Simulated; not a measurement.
# SiOF+ (quintet): correlated methods under varied settings

Aim: run SiOF+ (quintet) at one geometry under a spread of methods and options, and see what each costs and gives.

Method: the settings change from run to run; program: unnamed code, Gaussian basis.

32 further runs of the same task are left out: 12 for a known fault of the program, 7 that didn't finish, 13 set aside as unsound or not needed.

### Step 1. The system

The geometry is a PBE0/def2-TZVP stationary point (not a proven minimum) of the parent state, kept for this charge and spin.

3 atoms, charge 1, spin multiplicity 5.

Atoms are counted from 1 here; the program's logs count them from 0.

Bond lengths: F1–Si3 1.602 Å, O2–Si3 1.725 Å. Angles: F1–Si3–O2 115.7°.

### Step 2. CASSCF(4,5)/cc-pVDZ

Contents of in.yaml:

```yaml
crystal:
  periodic: [false, false, false]
  atoms:
    - {symbol: F, position_ang: [0.000000, 0.390347, 1.310206]}
    - {symbol: O, position_ang: [0.000000, 0.397529, -1.506653]}
    - {symbol: Si, position_ang: [0.000000, -0.490510, -0.027996]}
basis:
  gaussian: {orbitals: cc-pVDZ}
total_charge: 1
magnetization: {spin_polarized: false, initial_magnetization: 4}
hamiltonian: {pseudopotentials: {relativity: none}}
correlation: {active_space: {window: {electrons: 4, orbitals: 5}, states: [{multiplicity: 5, weights: [0.5, 1]}]}}
accuracy: high
```

Started as:

```
$ dft run in.yaml --threads 1 --pin off --events-out ev --progress --plain --max-ram 2393MiB
```

Log:

```text
Functional definition: HF
  name "HF"
  cite "Fock, Z. Phys. 61, 126 (1930) doi:10.1007/BF01340294"
  parent pbe
  exchange = exact_x
  correlation = 0
891 factors; integrals over basis functions are off by at most 3.4e-9 eV
mean field evaluation 1: about -12585.7271 eV, gradient 5.1e1 eV
mean field evaluation 2: about -12585.7987 eV, gradient 5.1e1 eV
mean field evaluation 4: about -12589.3441 eV, gradient 2.9e1 eV
mean field evaluation 8: about -12591.8522 eV, gradient 9.4e-1 eV
mean field evaluation 16: about -12591.8776 eV, gradient 8.8e-6 eV
mean field evaluation 32: about -12586.7080 eV, gradient 6.2e0 eV
mean field -12591.87762513 eV, -462.7429676425 hartree, gradient 1.5e-8 eV, S^2 6.000000; 1 other end points of the search recorded, 0 dependent functions left out
reference -12591.87762513 eV, -462.7429676425 hartree; 17, 13 occupied and 29, 33 virtual orbitals, 891 factors
state -12591.72907456 eV, -462.7375085094 hartree
state -12588.04327352 eV, -462.6020578197 hartree
Total energy: -12589.27187387 eV, -462.6472080496 hartree
```

It took 1.6 s on 1 thread of Arm Neoverse V1, shared host.

From the report: 5 determinants; active occupations (of the averaged states) 1.00, 1.00, 1.00, 0.67, 0.33.

### Step 3. BCCD on ROHF/cc-pVDZ

in.yaml, as its differences from that of step 2:

```diff
@@ -10,4 +10,3 @@
 magnetization: {spin_polarized: false, initial_magnetization: 4}
-hamiltonian: {pseudopotentials: {relativity: none}}
-correlation: {active_space: {window: {electrons: 4, orbitals: 5}, states: [{multiplicity: 5, weights: [0.5, 1]}]}}
-accuracy: high
+correlation: {method: bccd, electrons: outside_noble_gas, diis_vectors: 1}
+output: {forces: true}
```

The command is unchanged.

Log (excerpt; [...] marks lines left out):

```text
Functional definition: HF
  name "HF"
  cite "Fock, Z. Phys. 61, 126 (1930) doi:10.1007/BF01340294"
  parent pbe
[...]
443 factors; integrals over basis functions are off by at most 5.9e-4 eV
[...]
mean field -12591.87743022 eV, -462.7429604794 hartree, gradient 1.6e-6 eV, S^2 6.000000; 5 other end points of the search recorded, 0 dependent functions left out
[...]
determinant -12591.87743022 eV, -462.7429604794 hartree, with singles and doubles -12601.71406445 eV, -463.1044501200 hartree
determinant -12590.00415900 eV, -462.6741190321 hartree, with singles and doubles -12599.83293786 eV, -463.0353199929 hartree
determinant -12589.90107519 eV, -462.6703307719 hartree, with singles and doubles -12599.73419860 eV, -463.0316913918 hartree
determinant -12588.91447144 eV, -462.6340737528 hartree, with singles and doubles -12598.69674314 eV, -462.9935656070 hartree
determinant -12588.60411788 eV, -462.6226684699 hartree, with singles and doubles -12598.42925136 eV, -462.9837354653 hartree
7 core orbitals not correlated: weight in the atoms' cores, before any rotation towards them, 1.000 or more for the frozen orbitals, at most 0.000 for the correlated occupied ones
reference -12591.87743022 eV, -462.7429604794 hartree; 10, 6 occupied and 29, 33 virtual orbitals, 443 factors
second order -9.09237774 eV of doubles, -0.13825197 eV of singles
cycle   1  -9.80699039 eV  change    3.0e-2 eV  update   1.5e-2
[...]
cycle  55  -9.80772576 eV  change   -1.8e-7 eV  update   8.6e-7
[...]
Total energy: -12601.68515597 eV, -463.1033877530 hartree
Atom 0 at     0.000000     0.390347     1.310206 Å, force     0.000000     0.782682     0.292873 eV/Å
Atom 1 at     0.000000     0.397529    -1.506653 Å, force     0.000000     3.973874    -5.727891 eV/Å
Atom 2 at     0.000000    -0.490510    -0.027996 Å, force    -0.000000    -4.756556     5.435018 eV/Å
Dipole moment:    -0.000000    -0.246161    -0.827284 e Å
```

Run time: 12 s. Hardware: 1 thread of Arm Neoverse V1, shared host.

From the report: correlation -9.8077 eV; largest double amplitude 0.04.

### Step 4. BCCD on ROHF/6-31G*

Contents of in.yaml:

```yaml
crystal:
  periodic: [false, false, false]
  atoms:
    - {symbol: F, position_ang: [0.000000, 0.390347, 1.310206]}
    - {symbol: O, position_ang: [0.000000, 0.397529, -1.506653]}
    - {symbol: Si, position_ang: [0.000000, -0.490510, -0.027996]}
basis:
  gaussian: {orbitals: "6-31G*"}
total_charge: 1
magnetization: {spin_polarized: false, initial_magnetization: 4}
hamiltonian: {pseudopotentials: {relativity: scalar}}
correlation: {method: bccd, electrons: outside_noble_gas}
```

The command is unchanged.

Log (excerpt; [...] marks lines left out):

```text
Functional definition: HF
  name "HF"
  cite "Fock, Z. Phys. 61, 126 (1930) doi:10.1007/BF01340294"
  parent pbe
[...]
418 factors; integrals over basis functions are off by at most 1.0e-3 eV
[...]
mean field -12609.79472540 eV, -463.4014089327 hartree, gradient 2.3e-6 eV, S^2 6.000000; 5 other end points of the search recorded, 0 dependent functions left out
[...]
determinant -12609.79472540 eV, -463.4014089327 hartree, with singles and doubles -12618.97472454 eV, -463.7387676787 hartree
determinant -12607.87884362 eV, -463.3310015760 hartree, with singles and doubles -12617.04582708 eV, -463.6678820043 hartree
determinant -12607.77797231 eV, -463.3272946236 hartree, with singles and doubles -12616.94653998 eV, -463.6642332707 hartree
determinant -12606.89387261 eV, -463.2948045588 hartree, with singles and doubles -12615.97917523 eV, -463.6286832719 hartree
determinant -12606.57402976 eV, -463.2830505510 hartree, with singles and doubles -12615.68877157 eV, -463.6180111342 hartree
7 core orbitals not correlated: weight in the atoms' cores, before any rotation towards them, 1.000 or more for the frozen orbitals, at most 0.000 for the correlated occupied ones
reference -12609.79472540 eV, -463.4014089327 hartree; 10, 6 occupied and 32, 36 virtual orbitals, 418 factors
second order -8.44108926 eV of doubles, -0.13455873 eV of singles
cycle   1  -9.14960700 eV  change    3.0e-2 eV  update   1.7e-2
[...]
cycle  14  -9.14305362 eV  change   -7.0e-6 eV  update   1.1e-5
Total energy: -12618.93777902 eV, -463.7374099558 hartree
Relativity: scalar
```

Wall time 5.5 s (1 thread of Arm Neoverse V1, shared host).

From the report: correlation -9.1431 eV; largest double amplitude 0.03.

### Step 5. CCSD on UHF/cc-pVDZ

Contents of in.yaml:

```yaml
crystal:
  periodic: [false, false, false]
  atoms:
    - {symbol: F, position_ang: [0.000000, 0.390347, 1.310206]}
    - {symbol: O, position_ang: [0.000000, 0.397529, -1.506653]}
    - {symbol: Si, position_ang: [0.000000, -0.490510, -0.027996]}
basis:
  gaussian: {orbitals: cc-pVDZ}
total_charge: 1
magnetization: {spin_polarized: true, initial_magnetization: 4}
correlation: {method: ccsd, electrons: outside_noble_gas}
accuracy: high
scf: {omitted_lower_state_checks: [cluster_reference]}
output: {forces: true}
```

Same command.

Log (excerpt; [...] marks lines left out):

```text
Functional definition: HF
  name "HF"
  cite "Fock, Z. Phys. 61, 126 (1930) doi:10.1007/BF01340294"
  parent pbe
[...]
891 factors; integrals over basis functions are off by at most 3.4e-9 eV
[...]
mean field -12592.08824533 eV, -462.7507077921 hartree, gradient 2.8e-8 eV, S^2 6.011358; 4 other end points of the search recorded, 0 dependent functions left out
7 core orbitals not correlated: weight in the atoms' cores, before any rotation towards them, 1.000 or more for the frozen orbitals, at most 0.000 for the correlated occupied ones
reference -12592.08824533 eV, -462.7507077921 hartree; 10, 6 occupied and 29, 33 virtual orbitals, 891 factors
second order -9.02796014 eV of doubles, -0.00000000 eV of singles
cycle   1  -9.27970547 eV  change   -2.5e-1 eV  update   8.4e-2
[...]
cycle  35  -9.63747234 eV  change  -1.5e-10 eV  update   1.4e-9
[...]
Total energy: -12601.72571767 eV, -463.1048783681 hartree
Atom 0 at     0.000000     0.390347     1.310206 Å, force    -0.000000     0.839287     0.367070 eV/Å
Atom 1 at     0.000000     0.397529    -1.506653 Å, force    -0.000000     3.954879    -5.684559 eV/Å
Atom 2 at     0.000000    -0.490510    -0.027996 Å, force     0.000000    -4.794166     5.317489 eV/Å
Dipole moment:     0.000000    -0.242533    -0.815505 e Å
Checks for a lower state left out: cluster_reference
```

Wall time 14 s (1 thread of Arm Neoverse V1, shared host).

From the report: ⟨S²⟩ of the determinant 6.011 (pure quintet: 6.00); correlation -9.6375 eV; T1 0.022; largest double amplitude 0.04.

### Step 6. MP2 on ROHF/cc-pVDZ

Contents of in.yaml:

```yaml
crystal:
  periodic: [false, false, false]
  atoms:
    - {symbol: F, position_ang: [0.000000, 0.390347, 1.310206]}
    - {symbol: O, position_ang: [0.000000, 0.397529, -1.506653]}
    - {symbol: Si, position_ang: [0.000000, -0.490510, -0.027996]}
basis:
  gaussian: {orbitals: cc-pVDZ}
total_charge: 1
magnetization: {spin_polarized: false, initial_magnetization: 4}
correlation: {method: mp2, electrons: all}
output: {forces: true}
```

Launched as before.

Log (excerpt; [...] marks lines left out):

```text
Functional definition: HF
  name "HF"
  cite "Fock, Z. Phys. 61, 126 (1930) doi:10.1007/BF01340294"
  parent pbe
[...]
443 factors; integrals over basis functions are off by at most 5.9e-4 eV
[...]
mean field -12591.87743022 eV, -462.7429604794 hartree, gradient 1.6e-6 eV, S^2 6.000000; 1 other end points of the search recorded, 0 dependent functions left out
[...]
reference -12591.87743022 eV, -462.7429604794 hartree; 17, 13 occupied and 29, 33 virtual orbitals, 443 factors
second order -9.37434392 eV of doubles, -0.14073165 eV of singles
[...]
Total energy: -12601.39250579 eV, -463.0926330572 hartree
Atom 0 at     0.000000     0.390347     1.310206 Å, force     0.000000     0.775238     0.315899 eV/Å
Atom 1 at     0.000000     0.397529    -1.506653 Å, force    -0.000000     3.909533    -5.654815 eV/Å
Atom 2 at     0.000000    -0.490510    -0.027996 Å, force    -0.000000    -4.684771     5.338916 eV/Å
Dipole moment:     0.000000    -0.247535    -0.812287 e Å
```

Wall time 1.5 s (1 thread of Arm Neoverse V1, shared host).

### Step 7. CCSD(T) on ROHF/def2-SVP

in.yaml, as its differences from that of step 6:

```diff
@@ -7,6 +7,7 @@
 basis:
-  gaussian: {orbitals: cc-pVDZ}
+  gaussian: {orbitals: def2-SVP}
 total_charge: 1
 magnetization: {spin_polarized: false, initial_magnetization: 4}
-correlation: {method: mp2, electrons: all}
+correlation: {method: ccsd_t, electrons: outside_noble_gas}
+accuracy: high
 output: {forces: true}
```

Launched as before.

Log (excerpt; [...] marks lines left out):

```text
Functional definition: HF
  name "HF"
  cite "Fock, Z. Phys. 61, 126 (1930) doi:10.1007/BF01340294"
  parent pbe
[...]
806 factors; integrals over basis functions are off by at most 3.5e-9 eV
[...]
mean field -12585.20658174 eV, -462.4978113196 hartree, gradient 2.3e-8 eV, S^2 6.000000; 4 other end points of the search recorded, 0 dependent functions left out
[...]
determinant -12585.20658174 eV, -462.4978113196 hartree, with singles and doubles -12594.98631728 eV, -462.8572099716 hartree
determinant -12583.36682979 eV, -462.4302016823 hartree, with singles and doubles -12593.12539446 eV, -462.7888223195 hartree
determinant -12583.26772775 eV, -462.4265597497 hartree, with singles and doubles -12593.03010180 eV, -462.7853203789 hartree
determinant -12582.19194173 eV, -462.3870253427 hartree, with singles and doubles -12591.88920464 eV, -462.7433931814 hartree
7 core orbitals not correlated: weight in the atoms' cores, before any rotation towards them, 1.000 or more for the frozen orbitals, at most 0.000 for the correlated occupied ones
reference -12585.20658174 eV, -462.4978113196 hartree; 10, 6 occupied and 29, 33 virtual orbitals, 806 factors
second order -9.02142237 eV of doubles, -0.14122378 eV of singles
cycle   1  -9.78162923 eV  change   -1.9e-3 eV  update   3.9e-3
[...]
cycle  30  -9.78586874 eV  change  -3.9e-10 eV  update   1.5e-9
perturbative correction -0.17980642 eV, -0.0066077642 hartree
[...]
Total energy: -12595.17225691 eV, -462.8640431270 hartree
Atom 0 at     0.000000     0.390347     1.310206 Å, force     0.000000     0.393779    -0.350607 eV/Å
Atom 1 at     0.000000     0.397529    -1.506653 Å, force     0.000000     3.686485    -5.197133 eV/Å
Atom 2 at     0.000000    -0.490510    -0.027996 Å, force    -0.000000    -4.080263     5.547740 eV/Å
Dipole moment:    -0.000000    -0.244337    -0.814926 e Å
```

It took 18 s on 1 thread of Arm Neoverse V1, shared host.

From the report: correlation -9.9657 eV; T1 0.025; largest double amplitude 0.04.

### Step 8. CCSD(T) on ROHF/6-31G

in.yaml, as its differences from that of step 7:

```diff
@@ -7,3 +7,3 @@
 basis:
-  gaussian: {orbitals: def2-SVP}
+  gaussian: {orbitals: 6-31G}
 total_charge: 1
@@ -11,3 +11,2 @@
 correlation: {method: ccsd_t, electrons: outside_noble_gas}
-accuracy: high
 output: {forces: true}
```

Launched as before.

Log (excerpt; [...] marks lines left out):

```text
Functional definition: HF
  name "HF"
  cite "Fock, Z. Phys. 61, 126 (1930) doi:10.1007/BF01340294"
  parent pbe
[...]
290 factors; integrals over basis functions are off by at most 1.5e-4 eV
[...]
mean field -12588.85960069 eV, -462.6320572899 hartree, gradient 1.9e-6 eV, S^2 6.000000; 5 other end points of the search recorded, 0 dependent functions left out
[...]
determinant -12588.85960069 eV, -462.6320572899 hartree, with singles and doubles -12594.63252001 eV, -462.8442081620 hartree
determinant -12587.24606939 eV, -462.5727611083 hartree, with singles and doubles -12593.05466856 eV, -462.7862231905 hartree
determinant -12587.16290399 eV, -462.5697048363 hartree, with singles and doubles -12592.95749545 eV, -462.7826521447 hartree
determinant -12586.20069853 eV, -462.5343444376 hartree, with singles and doubles -12591.85671581 eV, -462.7421992389 hartree
7 core orbitals not correlated: weight in the atoms' cores, before any rotation towards them, 1.000 or more for the frozen orbitals, at most 0.000 for the correlated occupied ones
reference -12588.85960069 eV, -462.6320572899 hartree; 10, 6 occupied and 14, 18 virtual orbitals, 290 factors
second order -5.38948668 eV of doubles, -0.07474805 eV of singles
cycle   1  -5.77394105 eV  change   -1.0e-3 eV  update   4.1e-3
[...]
cycle  18  -5.77911921 eV  change    5.7e-7 eV  update   6.6e-7
perturbative correction -0.10272269 eV, -0.0037749893 hartree
[...]
Total energy: -12594.74144259 eV, -462.8482109929 hartree
Atom 0 at     0.000000     0.390347     1.310206 Å, force    -0.000000     2.183346     2.512458 eV/Å
Atom 1 at     0.000000     0.397529    -1.506653 Å, force    -0.000000     4.882774    -7.332230 eV/Å
Atom 2 at     0.000000    -0.490510    -0.027996 Å, force     0.000000    -7.066120     4.819772 eV/Å
Dipole moment:     0.000000    -0.369644    -0.851387 e Å
```

Wall time 2.8 s (1 thread of Arm Neoverse V1, shared host).

From the report: correlation -5.8818 eV; T1 0.026; largest double amplitude 0.04.

### Step 9. CCSD(T) on UHF/cc-pVDZ

Contents of in.yaml:

```yaml
crystal:
  periodic: [false, false, false]
  atoms:
    - {symbol: F, position_ang: [0.000000, 0.390347, 1.310206]}
    - {symbol: O, position_ang: [0.000000, 0.397529, -1.506653]}
    - {symbol: Si, position_ang: [0.000000, -0.490510, -0.027996]}
basis:
  gaussian: {orbitals: cc-pVDZ}
total_charge: 1
magnetization: {spin_polarized: true, initial_magnetization: 4}
correlation: {method: ccsd_t, electrons: all}
scf: {lower_state_search: light}
```

The command is unchanged.

Log (excerpt; [...] marks lines left out):

```text
Functional definition: HF
  name "HF"
  cite "Fock, Z. Phys. 61, 126 (1930) doi:10.1007/BF01340294"
  parent pbe
[...]
443 factors; integrals over basis functions are off by at most 5.9e-4 eV
[...]
mean field -12592.08805185 eV, -462.7507006817 hartree, gradient 3.2e-6 eV, S^2 6.011358; 8 other end points of the search recorded, 0 dependent functions left out
determinant -12592.08805185 eV, -462.7507006817 hartree, with singles and doubles -12601.98621644 eV, -463.1144515210 hartree
determinant -12590.17288017 eV, -462.6803194205 hartree, with singles and doubles -12600.10708950 eV, -463.0453948796 hartree
determinant -12590.07472217 eV, -462.6767121805 hartree, with singles and doubles -12600.00963268 eV, -463.0418134077 hartree
determinant -12589.20196508 eV, -462.6446389492 hartree, with singles and doubles -12598.97538662 eV, -463.0038055661 hartree
determinant -12589.03046354 eV, -462.6383363838 hartree, with singles and doubles -12598.77831402 eV, -462.9965632816 hartree
determinant -12586.39416391 eV, -462.5414541592 hartree, with singles and doubles -12596.67074561 eV, -462.9191115710 hartree
reference -12592.08805185 eV, -462.7507006817 hartree; 17, 13 occupied and 29, 33 virtual orbitals, 443 factors
second order -9.30932564 eV of doubles, -0.00000000 eV of singles
cycle   1  -9.90035966 eV  change   -2.2e-3 eV  update   4.0e-3
[...]
cycle  12  -9.90493428 eV  change    6.1e-6 eV  update   1.0e-5
perturbative correction -0.19412798 eV, -0.0071340718 hartree
Total energy: -12602.18711412 eV, -463.1218343745 hartree
```

It took 15 s on 1 thread of Arm Neoverse V1, shared host.

From the report: ⟨S²⟩ of the determinant 6.011 (pure quintet: 6.00); correlation -10.0991 eV; T1 0.016; largest double amplitude 0.04.

### Step 10. BCCD(T) on UHF/cc-pVDZ

in.yaml, as its differences from that of step 9:

```diff
@@ -10,3 +10,4 @@
 magnetization: {spin_polarized: true, initial_magnetization: 4}
-correlation: {method: ccsd_t, electrons: all}
+correlation: {method: bccd_t, electrons: valence}
 scf: {lower_state_search: light}
+output: {forces: true}
```

The command is unchanged.

Log (excerpt; [...] marks lines left out):

```text
Functional definition: HF
  name "HF"
  cite "Fock, Z. Phys. 61, 126 (1930) doi:10.1007/BF01340294"
  parent pbe
[...]
443 factors; integrals over basis functions are off by at most 5.9e-4 eV
[...]
mean field -12592.08805185 eV, -462.7507006817 hartree, gradient 3.2e-6 eV, S^2 6.011358; 8 other end points of the search recorded, 0 dependent functions left out
determinant -12592.08805185 eV, -462.7507006817 hartree, with singles and doubles -12601.71885998 eV, -463.1046263523 hartree
determinant -12590.17288017 eV, -462.6803194205 hartree, with singles and doubles -12599.83765410 eV, -463.0354933114 hartree
determinant -12590.07472217 eV, -462.6767121805 hartree, with singles and doubles -12599.74039871 eV, -463.0319192419 hartree
determinant -12589.20196508 eV, -462.6446389492 hartree, with singles and doubles -12598.70743628 eV, -462.9939585728 hartree
[...]
7 core orbitals not correlated: weight in the atoms' cores, before any rotation towards them, 1.000 or more for the frozen orbitals, at most 0.000 for the correlated occupied ones
reference -12592.08805185 eV, -462.7507006817 hartree; 10, 6 occupied and 29, 33 virtual orbitals, 443 factors
second order -9.02794194 eV of doubles, -0.00000000 eV of singles
cycle   1  -9.59807606 eV  change    3.3e-2 eV  update   1.4e-2
[...]
cycle  18  -9.59943440 eV  change   -3.8e-7 eV  update   9.4e-7
perturbative correction -0.23034980 eV, -0.0084651991 hartree
[...]
Total energy: -12601.91783606 eV, -463.1119385884 hartree
Atom 0 at     0.000000     0.390347     1.310206 Å, force     0.000000     0.948387     0.529287 eV/Å
Atom 1 at     0.000000     0.397529    -1.506653 Å, force    -0.000000     3.941511    -5.658802 eV/Å
Atom 2 at     0.000000    -0.490510    -0.027996 Å, force     0.000000    -4.889899     5.129514 eV/Å
Dipole moment:     0.000000    -0.231198    -0.794637 e Å
```

Run time: 14 s. Hardware: 1 thread of Arm Neoverse V1, shared host.

From the report: ⟨S²⟩ of the determinant 6.011 (pure quintet: 6.00); correlation -9.8298 eV; largest double amplitude 0.04.

### Step 11. The runs in one table

Where basis and cores are those of an earlier UCCSDT(Q)/cc-pVDZ run (-12601.9648 eV), and the state is the same kind, the miss against it is given.

```tsv
level	correlated	functions	energy (eV)	from UCCSDT(Q) (meV)	time
CASSCF(4,5)/cc-pVDZ (mean of several states)		46	-12589.2719		1.6 s
BCCD on ROHF/cc-pVDZ	outside noble gas	46	-12601.6852	279.6	12 s
BCCD on ROHF/6-31G* (relativity set)	outside noble gas	49	-12618.9378		5.5 s
CCSD on UHF/cc-pVDZ	outside noble gas	46	-12601.7257	239.1	14 s
MP2 on ROHF/cc-pVDZ	all	46	-12601.3925		1.5 s
CCSD(T) on ROHF/def2-SVP	outside noble gas	46	-12595.1723		18 s
CCSD(T) on ROHF/6-31G	outside noble gas	31	-12594.7414		2.8 s
CCSD(T) on UHF/cc-pVDZ	all	46	-12602.1871		15 s
BCCD(T) on UHF/cc-pVDZ	valence	46	-12601.9178	46.9	14 s
```

### Step 12. Outcome

```
quantity                           value
    runs                               9
quickest      MP2 on ROHF/cc-pVDZ, 1.5 s
 slowest  CCSD(T) on ROHF/def2-SVP, 18 s
```

What this shows: Total energies in different bases, with other cores or another treatment of relativity can't be set against each other. CCSD(T) on ROHF/def2-SVP took 12 times as long as MP2 on ROHF/cc-pVDZ; the jobs differ in more than the method. Among the correlated runs with a miss given, it spans +47 to +280 meV.
